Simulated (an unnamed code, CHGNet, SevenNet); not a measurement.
**How well does each level of theory give the elastic constant C12 of rock-salt SnTe (cubic form, which distorts at low temperature)?**

Reference value: 2.1 GPa (measured, temperature not stated, not corrected to a static lattice; as tabulated in Oses et al. (2018), arXiv:1811.08464).

| level (code) | value (GPa) | cell (Å³/atom) |
|---|---|---|
| CHGNet 0.3.0 | 30.5 | 33.01 |
| SevenNet-l3i5 | 4.93 | 32.96 |
| LDA (unnamed code) | 2.17 | 30.30 |
| PBE (unnamed code) | 3.16 | 32.93 |
| PBE+SOC (unnamed code) | 3.65 | 32.91 |
| PBEsol (unnamed code) | ___ | 31.08 |
| PBEsol+SOC (unnamed code) | ___ | 31.09 |
| r²SCAN (unnamed code) | ___ | 32.33 |
| HSE06 (unnamed code) | 3.18 | 32.16 |

**Question.** Fill in the missing entries.

**Answer.** 
- PBEsol (unnamed code), value (GPa): 1.88
- PBEsol+SOC (unnamed code), value (GPa): 3.26
- r²SCAN (unnamed code), value (GPa): 2.73

Differences against the reference: CHGNet 0.3.0 +1352 %, SevenNet-l3i5 +135 %, LDA +3.3 %, PBE +50 %, PBE+SOC +74 %, PBEsol -10.5 %, PBEsol+SOC +55 %, r²SCAN +30 %, HSE06 +51 %.

The reference's temperature isn't stated, so close values are not ranked against it. Off by more than 25 %, or 35 % on the side where a correction would as a rule narrow the miss (bounds picked here): CHGNet 0.3.0 (+1352 %), SevenNet-l3i5 (+135 %), PBE+SOC (+74 %), PBEsol+SOC (+55 %), HSE06 (+51 %), PBE (+50 %).

The measured value isn't corrected to a static lattice, so vibrations enter the comparison.  LDA, PBE, PBE+SOC, PBEsol, PBEsol+SOC, r²SCAN, HSE06: symmetry holds this phase in the static calculation, where it need not be a minimum. PBE: the solid has no gap at this level, which affects its response. Each level is taken at its own relaxed cell. The k mesh is 20×20×20, but 10×10×10 for PBEsol+SOC and 8×8×8 for HSE06. So small a C12 in a narrow-gap solid can depend on the mesh, and the step from PBEsol to PBEsol+SOC can't be put down to spin–orbit coupling alone. The cutoff is 520 eV (r²SCAN: 600 eV). The unnamed code's density-functional and Hartree–Fock values are scalar-relativistic unless marked +SOC, with PAW data made under PBE.

Machine-learned potentials (CHGNet 0.3.0, SevenNet-l3i5) are trained on DFT data: a solid inside that data is no test of them.

Differences are worked out from the printed values.
